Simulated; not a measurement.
With plane-wave PAW PBEsol, SrO in the rock salt structure (Fm-3m) relaxes to a = 5.123 Å. Sr has 6 nearest neighbours from 2.56 Å (octahedral); O has 6 nearest neighbours from 2.56 Å (octahedral). Against the elements it lies at -268 kJ/mol-atom, with no fitted shifts.

It is gapped at this level: 3.20 eV (indirect). The valence maximum lies at Γ and the conduction minimum at X (3 equivalent valleys). The screened hybrid HSE06 puts the gap at 4.79 eV. Gap from PBEsol with spin–orbit coupling: 3.18 eV. The electron mass is 0.39, 0.39, 1.2 mₑ (principal values).

An equation-of-state fit gives a bulk modulus of 93.8 GPa. The relaxed-ion elastic constants in GPa are C11 = 184, C12 = 48.8, C44 = 54.8. The elastic constants imply a Debye temperature near 440 K. Perturbation theory gives ε∞ = 3.87. Born charges are Sr +2.46, O -2.46 e.

Measured, for comparison: a (Å) 5.160 [room temperature; 300 K; as given in Juan A. Santana, Jaron T. Krogel, Paul R. C. Kent et al., The Journal of Chemical Physics (2016), arXiv:1608.06321] against 5.123; B₀ (GPa) 91.0 [room temperature; 300 K; as given in Juan A. Santana, Jaron T. Krogel, Paul R. C. Kent et al., The Journal of Chemical Physics (2016), arXiv:1608.06321] against 93.8; K_Hill (GPa) 91.2 [temperature not stated; as given in Cormac Toher, Corey Oses, Jose J. Plata et al., Physical Review Materials (2017), arXiv:1611.05714] against 93.9. The calculation is for a static lattice.

The cell was relaxed with PBEsol under the symmetry of its start. The references are the lowest solids computed at this level, not always the standard phases (solids in place of the gases). Scalar-relativistic: spin–orbit coupling is off unless named, which matters more the heavier the elements.

Potentials: the earlier of the program's two PAW sets. The files were generated under PBE; for other functionals the program regenerates the frozen cores, and for LDA and PBEsol the local potential too.
